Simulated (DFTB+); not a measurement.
DFTB+ input (SCC-DFTB): The folder sk holds the Slater-Koster set scc that CP2K ships.

```
Geometry = xyzFormat {
3

O      0.01382699    -0.00208751     0.60715025
C     -0.02150103     0.16263942    -0.61155375
H      0.01839031    -0.95913641    -1.18787951
}
Hamiltonian = DFTB {
  SCC = Yes
  SCCTolerance = 1e-8
  MaxSCCIterations = 300
  Charge = -1
  SlaterKosterFiles = Type2FileNames {
    Prefix = "sk/"
    Separator = ""
    Suffix = ".spl"
    LowerCaseTypeName = Yes
  }
  MaxAngularMomentum {
    C = "p"
    H = "s"
    O = "p"
  }
  Filling = Fermi { Temperature [K] = 0 }
}
ParserOptions { ParserVersion = 14 }
```

Output:

```
|===============================================================================
|
|  DFTB+ development version
|
|  Copyright (C) 2006 - 2025  DFTB+ developers group
|
|===============================================================================
|
|  When publishing results obtained with DFTB+, please cite the following
|  reference:
|
|    Recent Developments in DFTB+, a Software Package for Efficient Atomistic
|    Quantum Mechanical Simulations, J. Phys. Chem. A 129, 5373−5390 (2025).
|    [https://doi.org/10.1021/acs.jpca.5c01146]
|
|  You should also cite additional publications crediting the parametrization
|  data you use. Please consult the documentation of the SK-files for the
|  references.
|
|===============================================================================

Reading input file 'dftb_in.hsd'
Parser version: 14

--------------------------------------------------------------------------------
Reading SK-files:
./sk/oo.spl
./sk/oc.spl
./sk/oh.spl
./sk/cc.spl
./sk/ch.spl
./sk/hh.spl
Done.

Processed input in HSD format written to 'dftb_pin.hsd'

Starting initialization...
--------------------------------------------------------------------------------
WARNING!
-> Dipole printed for a charged system : origin dependent quantity
Mode:                        Static calculation
Self consistent charges:     Yes
SCC-tolerance:                 0.100000E-07
Max. scc iterations:                    300
Shell resolved Hubbard:      No
Spin polarisation:           No
Nr. of up electrons:             6.000000
Nr. of down electrons:           6.000000
Periodic boundaries:         No
Electronic solver:           Relatively robust
Mixer:                       Broyden mixer
Mixing parameter:                  0.200000
Nr. of chrg. vec. in memory:            300
Max. SCC-cycles:                        300
Electronic temperature:              0.100000E-07 H      0.272114E-06 eV
Initial charges:             Set automatically (system chrg:  -0.100E+01)
Included shells:             O:  s, p
                             C:  s, p
                             H:  s
Extra options:
                             Mulliken analysis

--------------------------------------------------------------------------------

***  Geometry step: 0

 iSCC Total electronic   Diff electronic      SCC error
    1   -0.54310590E+01    0.00000000E+00    0.29990127E+00
    2   -0.54384935E+01   -0.54310590E+01    0.14489250E+00
    3   -0.54411605E+01   -0.74345704E-02    0.46874411E-01
    4   -0.54412503E+01   -0.26669630E-02    0.87084503E-02
    5   -0.54412565E+01   -0.89777029E-04    0.38945639E-03
    6   -0.54412565E+01   -0.62052375E-05    0.68610280E-06
>> Charges saved for restart in charges.bin
    7   -0.54412565E+01   -0.12293689E-07    0.27701486E-09

Total Energy:                       -5.3151857361 H         -144.6336 eV
Extrapolated to 0K:                 -5.3151857361 H         -144.6336 eV
Total Mermin free energy:           -5.3151857361 H         -144.6336 eV
Force related energy:               -5.3151857361 H         -144.6336 eV

 Fermi distribution function

Calculation with static geometry

********************************************************************************
 iSCC Total electronic   Diff electronic      SCC error
    7   -0.54412565E+01   -0.12293689E-07    0.27701486E-09
********************************************************************************

 Total charge:    -1.00000000

 Atomic gross charges (e)
 Atom           Charge
    1      -0.42949657
    2      -0.35446289
    3      -0.21604054

Nr. of electrons (up):     12.00000000
Atom populations (up)
 Atom       Population
    1       6.42949657
    2       4.35446289
    3       1.21604054

l-shell populations (up)
 Atom Sh.   l       Population
    1   1   0       1.77186622
    1   2   1       4.65763035
    2   1   0       1.54740616
    2   2   1       2.80705673
    3   1   0       1.21604054

Orbital populations (up)
 Atom Sh.   l   m       Population  Label
    1   1   0   0       1.77186622  s
    1   2   1  -1       1.87795631  p_y
    1   2   1   0       1.44551077  p_z
    1   2   1   1       1.33416327  p_x
    2   1   0   0       1.54740616  s
    2   2   1  -1       1.16233632  p_y
    2   2   1   0       0.97594137  p_z
    2   2   1   1       0.66877905  p_x
    3   1   0   0       1.21604054  s

Fermi level:                         0.2388206182 H            6.4986 eV
Band energy:                        -0.9609223497 H          -26.1480 eV
TS:                                  0.0000000000 H            0.0000 eV
Band free energy (E-TS):            -0.9609223497 H          -26.1480 eV
Extrapolated E(0K):                 -0.9609223497 H          -26.1480 eV
Input / Output electrons (q):     12.0000000000     12.0000000000

Energy H0:                          -5.6309049836 H         -153.2247 eV
Energy SCC:                          0.1896484902 H            5.1606 eV
Total Electronic energy:            -5.4412564933 H         -148.0641 eV
Repulsive energy:                    0.1260707572 H            3.4306 eV
Total energy:                       -5.3151857361 H         -144.6336 eV
Extrapolated to 0:                  -5.3151857361 H         -144.6336 eV
Total Mermin free energy:           -5.3151857361 H         -144.6336 eV
Force related energy:               -5.3151857361 H         -144.6336 eV

Non-constrained calculation

SCC converged

Warning: dipole moment is not defined absolutely!
Dipole moment:   -0.00432819    0.28432682    0.40182055 au
Dipole moment:   -0.01100116    0.72268676    1.02132604 Debye
```

The dipole moment of an ion depends on the origin.
